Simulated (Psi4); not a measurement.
# UCCSD(T)/6-31G (sweep point 3) run of CH (SMILES [CH])

What is the vertical ionisation energy of CH at UCCSD(T)/6-31G (sweep point 3)? The job is set up through a Python script.

Program for the calculation: Psi4 1.11.

**Experimental background.**

**Q: What was measured, and how?**

A: Both sources treat gas-phase CH. One fits rovibronic lines from laboratory and stellar spectra together [1]. The other records the C²Σ⁺–X²Π bands by pulsed cavity ring-down spectroscopy in a supersonic acetylene/argon slit-jet plasma, and fits them jointly with earlier lines [2]. Uncertainties on the fitted constants are one standard deviation. Values are for ¹²CH unless ¹³CH is named.

**Q: How long is the bond?**

A: In the X²Π ground state the equilibrium length is 1.1198 Å [1]. It is 1.1037 Å in A²Δ and 1.1637 Å in B²Σ⁻ [1]; the last appears to rest on two fitted levels, v = 0 and 1.

For C²Σ⁺ the sources disagree: 1.12777 Å [1] against 1.115798 ± 0.000017 Å [2]. The second is consistent with the equilibrium rotational constant of 14.5634 ± 0.0004 cm⁻¹ [2]. The first is the length that follows from the v = 0 constant, so it appears to be an r₀ value listed as r_e, and the shorter length is the one to compare with a computed minimum.

**Q: What are the rotational constants of the individual levels?**

A: For v = 0 they are 14.19225 ± 0.00006 cm⁻¹ in X²Π, 14.57906 ± 0.00006 cm⁻¹ in A²Δ and 12.6403 ± 0.0002 cm⁻¹ in B²Σ⁻ [1]. Ground-state ¹³CH has 14.1084 ± 0.0001 cm⁻¹ [1].

For C²Σ⁺, v = 0, the two fits give 14.25572 ± 0.00009 cm⁻¹ [1] and 14.25556 ± 0.00004 cm⁻¹ [2], the latter from a larger set of lines. The constant falls to 13.5144 ± 0.0003 cm⁻¹ in v = 1 and 12.6058 ± 0.0004 cm⁻¹ in v = 2 [2].

**Q: What are the vibrational frequencies?**

A: The ground-state fundamental lies at 2732.979 ± 0.001 cm⁻¹, and at 2725.167 ± 0.002 cm⁻¹ in ¹³CH [1]. The harmonic frequency of the ground state is 2860.92 cm⁻¹ [1]. Anharmonicity thus lowers the fundamental by 128 cm⁻¹, and a harmonic calculation is to be set against the higher figure.

The harmonic frequency is 2923.38 cm⁻¹ in A²Δ [1]. In C²Σ⁺ it is 2853.17 cm⁻¹ [1] or 2853.42 ± 0.03 cm⁻¹ [2].

**Q: What are the electronic and dissociation energies?**

A: Measured between potential minima, A²Δ lies 23148.74 cm⁻¹ above the ground state [1]. C²Σ⁺ lies 31809.64 cm⁻¹ [1] or 31809.54 ± 0.01 cm⁻¹ [2] above it. The C–X origin between the v = 0 levels is at 31791.6484 ± 0.0006 cm⁻¹ [2].

The spin-orbit constant for v = 0 is 28.143 ± 0.008 cm⁻¹ in ground-state ¹³CH and −1.102 ± 0.001 cm⁻¹ in A²Δ of ¹²CH [1].

The ground-state well depth D_e is 29374 ± 10 cm⁻¹, quoted from earlier work [1]. The dissociation energy from the lowest level, D₀, is given as 27960 ± 10 cm⁻¹ [1]. The two differ by the zero-point energy and do not appear to be independent determinations.

Sources

[1] "CH in stellar atmospheres: an extensive linelist" (2014, arXiv:1410.4005)
[2] "Cavity Ring-down UV spectroscopy of the C$^2\Sigma^+$-X$^2\Pi$ electronic transition of CH" (2019, arXiv:1905.00251)

The runs below aren't set against these values.

## 1. Starting point

CH has 2 atoms, charge 0, and is taken as a doublet. SMILES: `[CH]`. The coordinates come from a GFN2-xTB relaxation.

Bond lengths: C1–H2 1.114 Å.

## 2. A single-point energy at UCCSD(T)/6-31G (sweep point 3)

calc.py

```python
import psi4

psi4.set_memory(1600000000)
psi4.set_num_threads(1)
psi4.core.set_output_file('ch.out', False)

mol = psi4.geometry("""
0 2
C      0.000000     0.000000     0.000000
H      0.000000     0.000000     1.114340
units angstrom
symmetry c1
""")

psi4.set_options({
    'basis': '6-31G',
    'reference': 'uhf',
    'puream': True,
    'scf_type': 'pk',
    'num_frozen_docc': 1,
    'maxiter': 150,
})

energy_value, wavefunction = psi4.energy('ccsd(t)', molecule=mol, return_wfn=True)
print(f'total energy {energy_value:.8f} hartree = {energy_value * 27.211386:.5f} eV')
```

On the command line:

```
$ python calc.py
```

ch.out:

```text
[...]
  Running in c1 symmetry.
[...]
  Nuclear repulsion =    2.849276938833749
[...]
  Multiplicity = 2
[...]
  Nalpha       = 4
  Nbeta        = 3
[...]
    Number of basis functions: 11
[...]
   @UHF iter   1:   -38.24298931311238   -7.77519e-01   8.74141e-03 ADIIS/DIIS
[...]
   @UHF iter  11:   -38.25126595421952   -1.49214e-13   5.19804e-09 DIIS
[...]
   @S^2 Observed:                7.533971779E-01
[...]
    Orbital Energies [Eh]
    ---------------------
    Alpha Occupied:
       1A    -11.321490     2A     -0.882218     3A     -0.459786
       4A     -0.414147
    Alpha Virtual:
       5A      0.055852     6A      0.269041     7A      0.714627
       8A      0.773689     9A      0.791957    10A      0.850148
      11A      1.141325
    Beta Occupied:
       1A    -11.297806     2A     -0.789286     3A     -0.414254
[...]
  @UHF Final Energy:   -38.25126595421952
   => Energetics <=
    Nuclear Repulsion Energy =              2.8492769388337487
    One-Electron Energy =                 -56.6220997057235351
    Two-Electron Energy =                  15.5215568126702657
    Total Energy =                        -38.2512659542195195
  UHF NO Occupations:
  HONO-2 :    2  A 1.9997590
  HONO-1 :    3  A 1.9985415
[...]
 Multipole Moments:
 ------------------------------------------------------------------------------------
     Multipole            Electronic (a.u.)      Nuclear  (a.u.)        Total (a.u.)
 ------------------------------------------------------------------------------------
 L = 1.  Multiply by 2.5417464519 to convert [e a0] to [Debye]
 Dipole X            :         -0.0000000            0.0000000           -0.0000000
 Dipole Y            :          0.0000000            0.0000000            0.0000000
 Dipole Z            :         -0.3004176            0.9637212            0.6633036
 Magnitude           :                                                    0.6633036
[...]
      * MP2 total energy                      =  -38.295921473559886
[...]
      * CCSD total energy                     =  -38.315324146569083
[...]
      * CCSD(T) total energy                     =  -38.316067219024944
```

Standard output:

```text
total energy -38.31606722 hartree = -1042.63330 eV
```

Wall time 5.1 s (1 thread of Intel Xeon Platinum 8488C (Sapphire Rapids), shared host); peak memory 0.18 GiB.

## 3. The singlet cation, same level

calc.py

```python
import psi4

psi4.set_memory('1600 MB')
psi4.set_num_threads(1)
psi4.set_output_file('output.dat', False)

m = psi4.geometry("""
1 1
C      0.000000     0.000000     0.000000
H      0.000000     0.000000     1.114340
units angstrom
symmetry c1
""")

psi4.set_options({
    'basis': '6-31G',
    'reference': 'rhf',
    'puream': True,
    'scf_type': 'pk',
    'num_frozen_docc': 1,
})

E, wfn = psi4.energy("ccsd(t)", molecule=m, return_wfn=True)
print(f'ccsd(t) energy: {E:.10f} Eh')
```

On the command line:

```
$ python calc.py
```

output.dat:

```text
[...]
  Running in c1 symmetry.
[...]
  Nuclear repulsion =    2.849276938833749
[...]
  Multiplicity = 1
[...]
  Nalpha       = 3
  Nbeta        = 3
[...]
    Number of basis functions: 11
[...]
   @RHF iter   1:   -37.82727292230878   -3.61802e-01   2.44150e-02 DIIS/ADIIS
[...]
   @RHF iter   8:   -37.88162783161617   -1.56319e-13   3.73600e-09 DIIS
[...]
    Orbital Energies [Eh]
    ---------------------
    Doubly Occupied:
       1A    -11.848586     2A     -1.263990     3A     -0.866976
    Virtual:
       4A     -0.330202     5A     -0.330202     6A     -0.048993
       7A      0.405565     8A      0.405565     9A      0.416839
      10A      0.483976    11A      0.761309
    Final Occupation by Irrep:
              A
    DOCC [     3 ]
    NA   [     3 ]
[...]
  @RHF Final Energy:   -37.88162783161617
   => Energetics <=
    Nuclear Repulsion Energy =              2.8492769388337487
    One-Electron Energy =                 -53.5027061552814445
    Two-Electron Energy =                  12.7718013848315231
    Total Energy =                        -37.8816278316161714
[...]
 Multipole Moments:
 ------------------------------------------------------------------------------------
     Multipole            Electronic (a.u.)      Nuclear  (a.u.)        Total (a.u.)
 ------------------------------------------------------------------------------------
 L = 1.  Multiply by 2.5417464519 to convert [e a0] to [Debye]
 Dipole X            :          0.0000000            0.0000000            0.0000000
 Dipole Y            :         -0.0000000            0.0000000           -0.0000000
 Dipole Z            :         -0.1351151            0.9637212            0.8286061
 Magnitude           :                                                    0.8286061
[...]
      * MP2 total energy                      =  -37.924844771048043
[...]
      * CCSD total energy                     =  -37.951790746885663
[...]
      * CCSD(T) total energy                  =  -37.952476981773856
```

On the terminal:

```text
ccsd(t) energy: -37.9524769818 Eh
```

Run time: 4.8 s. Hardware: 1 thread of Intel Xeon Platinum 8488C (Sapphire Rapids), shared host; peak memory 0.18 GiB.

## 4. What came out

At UCCSD(T)/6-31G (sweep point 3), 1 core orbital frozen:

| quantity | value |
| --- | --- |
| doublet CH: total energy | -38.31607 Eh |
| doublet CH: HOMO energy (Hartree–Fock orbitals) (highest over α and β) | -11.27 eV |
| doublet CH: LUMO energy (Hartree–Fock orbitals) (lowest over α and β) | 1.52 eV |
| doublet CH: correlation energy (1 core orbital frozen) | -64.8 mEh |
| doublet CH: (T) correction | -0.74 mEh |
| doublet CH: ⟨S²⟩ of the reference determinant | 0.753 |
| doublet CH: T1 diagnostic | 0.010 |
| singlet cation: total energy | -37.95248 Eh |
| singlet cation: HOMO energy (Hartree–Fock orbitals) | -23.59 eV |
| singlet cation: LUMO energy (Hartree–Fock orbitals) | -8.99 eV |
| singlet cation: HOMO–LUMO gap (Hartree–Fock orbitals) | 14.61 eV |
| singlet cation: correlation energy (1 core orbital frozen) | -70.8 mEh |
| singlet cation: (T) correction | -0.69 mEh |
| singlet cation: T1 diagnostic | 0.011 |
| vertical ionisation energy (to the singlet cation) | 9.894 eV |

What this shows: The vertical ionisation energy comes to 9.89 eV (955 kJ/mol). Only the singlet of the ionised species was computed; a triplet could lie lower. The triples (doublet CH) make up 1.1 % of the correlation energy. The triples (singlet cation) make up 1.0 % of the correlation energy.
